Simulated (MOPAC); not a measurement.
Job for MOPAC: PM6 on C3H8 (SMILES CCC), a point of a bond scan (R = 2.061 Å).

```
PM6 1SCF PRECISE CHARGE=0 THREADS=1
C3H8

C      1.19222135 1     0.50352766 1    -0.08927331 1
C     -0.26537686 1    -0.95119540 1    -0.01351309 1
C     -1.66971975 1    -0.37252951 1     0.13826356 1
H      2.18797648 1     0.06942217 1    -0.19783806 1
H      1.02866630 1     1.17849944 1    -0.93317482 1
H      1.18947642 1     1.10871673 1     0.82080666 1
H     -0.05932506 1    -1.63003158 1     0.81943510 1
H     -0.21888186 1    -1.56079275 1    -0.92087623 1
H     -2.42631045 1    -1.15858396 1     0.17635657 1
H     -1.75388464 1     0.21630682 1     1.05515775 1
H     -1.91469476 1     0.28608953 1    -0.69882373 1
```

The log:

```
*******************************************************************************
 **                                                                           **
 **                              MOPAC v23.2.5                                **
 **                                                                           **
 *******************************************************************************
 ** MOPAC's Digital Object Identifier: https://doi.org/10.5281/zenodo.6511958 **
 **                                                                           **
 ** Please cite the open-source release paper for use of this MOPAC version:  **
 ** J. E. Moussa and J. J. P. Stewart (2026)                                  **
 ** MOPAC: An open-source semiempirical molecular orbital program             **
 ** J. Open Source Softw., 11(119), 8025, https://doi.org/10.21105/joss.08025 **
 *******************************************************************************

                              PM6 CALCULATION RESULTS

 *******************************************************************************
 *  PM6        - The PM6 Hamiltonian to be used
 *
 *
 *
 *                 CHARGE ON SYSTEM = 0
 *
 *
 *
 *  PRECISE    - TIGHTER CRITERIA TO BE USED
 *  1SCF       - DO 1 SCF AND THEN STOP
 *  THREADS=1  - MULTI-THREADING NOT USED
 *  T=         - A TIME OF 172800.0 SECONDS REQUESTED
 *  DUMP=N     - RESTART FILE WRITTEN EVERY 7200.0 SECONDS REQUESTED
 *******************************************************************************
PM6 1SCF PRECISE CHARGE=0 THREADS=1
 C3H8

   ATOM   CHEMICAL          X               Y               Z
  NUMBER   SYMBOL      (ANGSTROMS)     (ANGSTROMS)     (ANGSTROMS)

     1       C          1.19222135  *   0.50352766  *  -0.08927331  *
     2       C         -0.26537686  *  -0.95119540  *  -0.01351309  *
     3       C         -1.66971975  *  -0.37252951  *   0.13826356  *
     4       H          2.18797648  *   0.06942217  *  -0.19783806  *
     5       H          1.02866630  *   1.17849944  *  -0.93317482  *
     6       H          1.18947642  *   1.10871673  *   0.82080666  *
     7       H         -0.05932506  *  -1.63003158  *   0.81943510  *
     8       H         -0.21888186  *  -1.56079275  *  -0.92087623  *
     9       H         -2.42631045  *  -1.15858396  *   0.17635657  *
    10       H         -1.75388464  *   0.21630682  *   1.05515775  *
    11       H         -1.91469476  *   0.28608953  *  -0.69882373  *



          CARTESIAN COORDINATES

    NO.       ATOM           X           Y           Z

     1         C          1.1922      0.5035     -0.0893
     2         C         -0.2654     -0.9512     -0.0135
     3         C         -1.6697     -0.3725      0.1383
     4         H          2.1880      0.0694     -0.1978
     5         H          1.0287      1.1785     -0.9332
     6         H          1.1895      1.1087      0.8208
     7         H         -0.0593     -1.6300      0.8194
     8         H         -0.2189     -1.5608     -0.9209
     9         H         -2.4263     -1.1586      0.1764
    10         H         -1.7539      0.2163      1.0552
    11         H         -1.9147      0.2861     -0.6988

 General Reference for PM6:
 "Optimization of Parameters for Semiempirical Methods V: Modification of NDDO Approximations
 and Application to 70 Elements", J. J. P. Stewart, J. Mol. Mod., 13, 1173-1213 (2007)
 URL: https://link.springer.com/article/10.1007/s00894-007-0233-4

           Empirical Formula: C3 H8  =    11 atoms



      MOLECULAR POINT GROUP   :   Cs


      RHF CALCULATION, NO. OF DOUBLY OCCUPIED LEVELS = 10


 -------------------------------------------------------------------------------
 PM6 1SCF PRECISE CHARGE=0 THREADS=1
 C3H8



     1SCF WAS SPECIFIED, SO BFGS WAS NOT USED
     SCF FIELD WAS ACHIEVED


                              PM6 CALCULATION
                                                       MOPAC v23.2.5 Linux




          FINAL HEAT OF FORMATION =         34.44440 KCAL/MOL =     144.11536 KJ/MOL


          COSMO AREA              =        102.63 SQUARE ANGSTROMS
          COSMO VOLUME            =         85.13 CUBIC ANGSTROMS

          IONIZATION POTENTIAL    =         10.100422 EV
          HOMO LUMO ENERGIES (EV) =        -10.100  1.556
          NO. OF FILLED LEVELS    =         10
          MOLECULAR WEIGHT        =         44.0962         POINT GROUP:  Cs

          MOLECULAR DIMENSIONS (Angstroms)

            Atom       Atom       Distance
            H     9    H     4     4.78954
            H     8    H     6     2.91778
            H     5    H     7     2.80467


          SCF CALCULATIONS        =          1





   ATOM   CHEMICAL          X               Y               Z
  NUMBER   SYMBOL      (ANGSTROMS)     (ANGSTROMS)     (ANGSTROMS)

     1       C          1.19222135  *   0.50352766  *  -0.08927331  *
     2       C         -0.26537686  *  -0.95119540  *  -0.01351309  *
     3       C         -1.66971975  *  -0.37252951  *   0.13826356  *
     4       H          2.18797648  *   0.06942217  *  -0.19783806  *
     5       H          1.02866630  *   1.17849944  *  -0.93317482  *
     6       H          1.18947642  *   1.10871673  *   0.82080666  *
     7       H         -0.05932506  *  -1.63003158  *   0.81943510  *
     8       H         -0.21888186  *  -1.56079275  *  -0.92087623  *
     9       H         -2.42631045  *  -1.15858396  *   0.17635657  *
    10       H         -1.75388464  *   0.21630682  *   1.05515775  *
    11       H         -1.91469476  *   0.28608953  *  -0.69882373  *

                             CARTESIAN COORDINATES

   1    C        1.192221350     0.503527660    -0.089273310
   2    C       -0.265376860    -0.951195400    -0.013513090
   3    C       -1.669719750    -0.372529510     0.138263560
   4    H        2.187976480     0.069422170    -0.197838060
   5    H        1.028666300     1.178499440    -0.933174820
   6    H        1.189476420     1.108716730     0.820806660
   7    H       -0.059325060    -1.630031580     0.819435100
   8    H       -0.218881860    -1.560792750    -0.920876230
   9    H       -2.426310450    -1.158583960     0.176356570
  10    H       -1.753884640     0.216306820     1.055157750
  11    H       -1.914694760     0.286089530    -0.698823730


           Empirical Formula: C3 H8  =    11 atoms



      MOLECULAR POINT GROUP   :   Cs


                  EIGENVALUES
 -26.56605 -23.36736 -20.74361 -15.05877 -14.26601 -13.34840 -13.18514 -12.64374
 -11.83550 -10.10042   1.55649   4.53330   5.71990   5.87942   6.16172   6.20418
   6.28771   6.53016   6.89072   7.02075


              NET ATOMIC CHARGES AND DIPOLE CONTRIBUTIONS

  ATOM NO.   TYPE          CHARGE      No. of ELECS.   s-Pop       p-Pop
    1          C          -0.451575        4.4516     1.13885     3.31272
    2          C          -0.154704        4.1547     1.13278     3.02193
    3          C          -0.481462        4.4815     1.08278     3.39868
    4          H           0.132823        0.8672     0.86718
    5          H           0.134162        0.8658     0.86584
    6          H           0.134162        0.8658     0.86584
    7          H           0.114794        0.8852     0.88521
    8          H           0.114794        0.8852     0.88521
    9          H           0.150486        0.8495     0.84951
   10          H           0.153260        0.8467     0.84674
   11          H           0.153260        0.8467     0.84674
 DIPOLE           X         Y         Z       TOTAL
 POINT-CHG.    -0.310    -0.233     0.019     0.388
 HYBRID        -0.005     0.134     0.006     0.134
 SUM           -0.315    -0.099     0.025     0.331


          ATOMIC ORBITAL ELECTRON POPULATIONS

     Atom    s        px        py        pz
    1  C   1.13885   1.07698   1.08376   1.15198
    2  C   1.13278   0.92318   0.97973   1.11902
    3  C   1.08278   1.06053   1.15954   1.17861
    4  H   0.86718
    5  H   0.86584
    6  H   0.86584
    7  H   0.88521
    8  H   0.88521
    9  H   0.84951
   10  H   0.84674
   11  H   0.84674

 **********************
 *                    *
 * JOB ENDED NORMALLY *
 *                    *
 **********************




 == MOPAC DONE ==
```

The run finished.

Cost: around 0.020 core-seconds (rough).
